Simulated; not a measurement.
# BH₃O (triplet): one geometry, many settings at distance B1–H4 along a hydrogen transfer = 1.110 Å

What do other methods and options give for BH₃O (triplet) at this geometry, and how long do they take?

Method: the settings change from run to run; program: unnamed code, Gaussian basis.

17 further runs of the same task are left out: 8 for a known fault of the program, 1 for a mislabelled method, 8 that didn't finish.

## (1) The geometry

The geometry derives from fragments relaxed apart (PBE0/def2-TZVP) and kept rigid, so it is no stationary point. A hydrogen atom is moved between rigid fragments.

5 atoms, charge 0, spin multiplicity 3.

Atoms are counted from 1 here; the program's logs count them from 0.

Bond lengths: B1–H2 1.193 Å, B1–H3 1.193 Å, B1–H4 1.110 Å. Angles: H2–B1–H3 120.0°, H2–B1–H4 120.0°, H3–B1–H4 120.0°.

## (2) CASSCF(4,4)/cc-pVDZ

in.yaml reads:

```yaml
crystal:
  periodic: [false, false, false]
  atoms:
    - {symbol: B, position_ang: [-1.492856, 0.000000, 0.000000]}
    - {symbol: H, position_ang: [-2.089589, 1.033571, 0.000000]}
    - {symbol: H, position_ang: [-2.089589, -1.033571, 0.000000]}
    - {symbol: H, position_ang: [-0.382856, 0.000000, 0.000000]}
    - {symbol: O, position_ang: [1.296144, 0.000000, 0.000000]}
basis:
  gaussian: {orbitals: cc-pVDZ}
magnetization: {spin_polarized: false, initial_magnetization: 2}
correlation: {active_space: {window: {electrons: 4, orbitals: 4}}}
```

Run with:

```bash
$ dft run in.yaml --threads 1 --pin off --events-out ev --progress --plain --max-ram 2393MiB
```

Standard output:

```text
Functional definition: HF
  name "HF"
  cite "Fock, Z. Phys. 61, 126 (1930) doi:10.1007/BF01340294"
  parent pbe
  exchange = exact_x
  correlation = 0
386 factors; integrals over basis functions are off by at most 1.2e-3 eV
mean field evaluation 1: about -2748.9581 eV, gradient 1.6e1 eV
mean field evaluation 2: about -2748.9581 eV, gradient 1.6e1 eV
mean field evaluation 4: about -2752.3961 eV, gradient 4.6e0 eV
mean field evaluation 8: about -2752.5921 eV, gradient 2.9e-1 eV
mean field evaluation 16: about -2752.5844 eV, gradient 3.3e-5 eV
mean field evaluation 32: about -2752.5873 eV, gradient 7.8e-1 eV
mean field evaluation 64: about -2752.5906 eV, gradient 3.4e-2 eV
mean field evaluation 96: about -2752.5843 eV, gradient 8.1e-2 eV
mean field evaluation 128: about -2752.5930 eV, gradient 6.2e-3 eV
mean field -2752.59303358 eV, -101.1559282095 hartree, gradient 1.3e-6 eV, S^2 2.000000; 14 other end points of the search recorded, 0 dependent functions left out
reference -2752.59303358 eV, -101.1559282095 hartree; 9, 7 occupied and 34, 36 virtual orbitals, 386 factors
state -2752.95030923 eV, -101.1690578475 hartree
Total energy: -2752.95030923 eV, -101.1690578475 hartree
```

Wall time 2.6 s (1 thread of Arm Neoverse V1, shared host).

From the report: 36 determinants; active occupations 1.98, 1.00, 1.00, 0.02.

## (3) NEVPT4(SD)(6,8)/STO-3G

Edit in.yaml of step 2 so:

```diff
@@ -9,4 +9,5 @@
 basis:
-  gaussian: {orbitals: cc-pVDZ}
+  gaussian: {orbitals: STO-3G}
 magnetization: {spin_polarized: false, initial_magnetization: 2}
-correlation: {active_space: {window: {electrons: 4, orbitals: 4}}}
+correlation: {method: fic_nevpt4_sd, electrons: valence, active_space: {window: {electrons: 6, orbitals: 8}}}
+accuracy: high
```

The command is unchanged.

Standard output, cut to the lines that bear on the results:

```text
Functional definition: HF
  name "HF"
  cite "Fock, Z. Phys. 61, 126 (1930) doi:10.1007/BF01340294"
  parent pbe
[...]
200 factors; integrals over basis functions are off by at most 2.8e-8 eV
[...]
mean field -2717.20903814 eV, -99.8555903612 hartree, gradient 8.5e-9 eV, S^2 2.000000; 13 other end points of the search recorded, 0 dependent functions left out
reference -2717.20903814 eV, -99.8555903612 hartree; 9, 7 occupied and 4, 6 virtual orbitals, 200 factors
state -2718.12740683 eV, -99.8893397880 hartree
state -2718.12740683 eV, -99.8893397880 hartree; corrected -2718.58894121 eV, -99.9063008639 hartree
Total energy: -2718.58894121 eV, -99.9063008639 hartree
```

Run time: 9 s. Hardware: 1 thread of Arm Neoverse V1, shared host.

From the report: 824 determinants; active occupations 1.98, 1.98, 1.00, 1.00, 0.02, 0.02, 0.00, 0.00.

## (4) CISD/6-31G

Edit in.yaml of step 3 so:

```diff
@@ -9,5 +9,4 @@
 basis:
-  gaussian: {orbitals: STO-3G}
+  gaussian: {orbitals: 6-31G}
 magnetization: {spin_polarized: false, initial_magnetization: 2}
-correlation: {method: fic_nevpt4_sd, electrons: valence, active_space: {window: {electrons: 6, orbitals: 8}}}
-accuracy: high
+correlation: {active_space: {ras: {orbitals: [5, 2, 15], electrons: 12, max_holes: 2, max_particles: 2}, fixed_orbitals: true}}
```

Same command.

Standard output:

```text
Functional definition: HF
  name "HF"
  cite "Fock, Z. Phys. 61, 126 (1930) doi:10.1007/BF01340294"
  parent pbe
  exchange = exact_x
  correlation = 0
297 factors; integrals over basis functions are off by at most 2.7e-4 eV
mean field evaluation 1: about -2746.6407 eV, gradient 2.1e1 eV
mean field evaluation 2: about -2746.6369 eV, gradient 2.1e1 eV
mean field evaluation 4: about -2751.6943 eV, gradient 6.1e0 eV
mean field evaluation 8: about -2751.9936 eV, gradient 3.9e-1 eV
mean field evaluation 16: about -2751.9844 eV, gradient 5.3e-2 eV
mean field evaluation 32: about -2751.9851 eV, gradient 2.4e-1 eV
mean field evaluation 64: about -2751.9844 eV, gradient 2.7e-4 eV
mean field evaluation 96: about -2751.5653 eV, gradient 7.5e-2 eV
mean field evaluation 128: about -2751.9953 eV, gradient 2.6e-4 eV
mean field -2751.99532260 eV, -101.1339627360 hartree, gradient 9.5e-6 eV, S^2 2.000000; 14 other end points of the search recorded, 0 dependent functions left out
reference -2751.99532260 eV, -101.1339627360 hartree; 9, 7 occupied and 15, 17 virtual orbitals, 297 factors
state -2755.50545287 eV, -101.2629576443 hartree
Total energy: -2755.50545287 eV, -101.2629576443 hartree
```

Wall time 1.5 s (1 thread of Arm Neoverse V1, shared host).

From the report: 14,360 determinants.

## (5) BCCD on UHF/cc-pVDZ

Edit in.yaml of step 4 so:

```diff
@@ -9,4 +9,7 @@
 basis:
-  gaussian: {orbitals: 6-31G}
-magnetization: {spin_polarized: false, initial_magnetization: 2}
-correlation: {active_space: {ras: {orbitals: [5, 2, 15], electrons: 12, max_holes: 2, max_particles: 2}, fixed_orbitals: true}}
+  gaussian: {orbitals: cc-pVDZ}
+magnetization: {spin_polarized: true, initial_magnetization: 2}
+correlation: {method: bccd, electrons: valence}
+accuracy: high
+scf: {lower_state_search: off}
+output: {forces: true}
```

Same command.

Standard output, cut to the lines that bear on the results:

```text
Functional definition: HF
  name "HF"
  cite "Fock, Z. Phys. 61, 126 (1930) doi:10.1007/BF01340294"
  parent pbe
[...]
869 factors; integrals over basis functions are off by at most 3.4e-9 eV
[...]
mean field -2752.74263014 eV, -101.1614257816 hartree, gradient 1.7e-8 eV, S^2 2.007041; 0 other end points of the search recorded, 0 dependent functions left out
2 core orbitals not correlated: weight in the atoms' cores, before any rotation towards them, 1.000 or more for the frozen orbitals, at most 0.000 for the correlated occupied ones
reference -2752.74263014 eV, -101.1614257816 hartree; 7, 5 occupied and 34, 36 virtual orbitals, 869 factors
second order -5.41453556 eV of doubles, -0.00000000 eV of singles
cycle   1  -6.23376869 eV  change   -8.2e-1 eV  update   5.3e-2
[...]
cycle  24  -6.48136387 eV  change   3.3e-10 eV  update   1.1e-9
[...]
Total energy: -2759.22399401 eV, -101.3996115108 hartree
Atom 0 at    -1.492856     0.000000     0.000000 Å, force    -2.825245    -0.000000    -0.000000 eV/Å
Atom 1 at    -2.089589     1.033571     0.000000 Å, force    -0.204813     0.308662     0.000000 eV/Å
Atom 2 at    -2.089589    -1.033571     0.000000 Å, force    -0.204813    -0.308662     0.000000 eV/Å
Atom 3 at    -0.382856     0.000000     0.000000 Å, force     2.187660     0.000000    -0.000000 eV/Å
Atom 4 at     1.296144     0.000000     0.000000 Å, force     1.047212     0.000000     0.000000 eV/Å
Dipole moment:    -0.022019    -0.000000     0.000000 e Å
Checks for a lower state left out: starts, cluster_reference, orbital_swaps, neighbouring_geometries, increment
```

Wall time 9.5 s (1 thread of Arm Neoverse V1, shared host); peak memory 0.29 GiB.

From the report: ⟨S²⟩ of the determinant 2.007 (pure triplet: 2.00); correlation -6.4814 eV; largest double amplitude 0.05.

## (6) The runs in one table

Where basis and cores are those of an earlier UCCSDT(Q)/cc-pVDZ run (-2759.3235 eV), and the state is the same kind, the miss against it is given.

```csv
level,correlated,functions,energy (eV),from UCCSDT(Q) (meV),time
"CASSCF(4,4)/cc-pVDZ",,43,-2752.9503,6373.1,2.6 s
"NEVPT4(SD)(6,8)/STO-3G",valence,13,-2718.5889,,9 s
CISD/6-31G,valence,24,-2755.5055,,1.5 s
BCCD on UHF/cc-pVDZ,valence,43,-2759.2240,99.5,9.5 s
```

## (7) Results

| quantity | value |
| --- | --- |
| runs | 4 |
| quickest | CISD/6-31G, 1.5 s |
| slowest | BCCD on UHF/cc-pVDZ, 9.5 s |

In words: Total energies in different bases, with other cores or another treatment of relativity can't be set against each other. BCCD on UHF/cc-pVDZ took 6 times as long as CISD/6-31G; the jobs differ in more than the method. Hartree-Fock, CASSCF and CASCI lack dynamic correlation by design.
